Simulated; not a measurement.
According to PBE+D3(BJ) in a plane-wave PAW code, Cr in the bcc (W type) structure (Im-3m) relaxes to a = 2.832 Å.

Electronic character: metallic (no gap). The magnetic state found is antiferromagnetic.

Measured, for comparison: a (Å) 2.877 [static lattice; 0 K; as given in H. Levämäki, M. P. J. Punkkinen, K. Kokko et al., Physical Review B (2014), arXiv:1402.3671] against 2.832. The calculation is for a static lattice.

The PBE+D3(BJ) relaxation kept the symmetry of its start, as lowered by the spin order. Spin order of the final state: antiferromagnetic, chosen from 4 collinear starts compared on coarse meshes (ties went to the first, and starts can fall back to one state), not a proven ground state. Textbook magnetic order: a spin-density-wave antiferromagnet. The pairwise dispersion correction was not fitted to metals.

Potentials: the earlier of the program's two PAW sets.
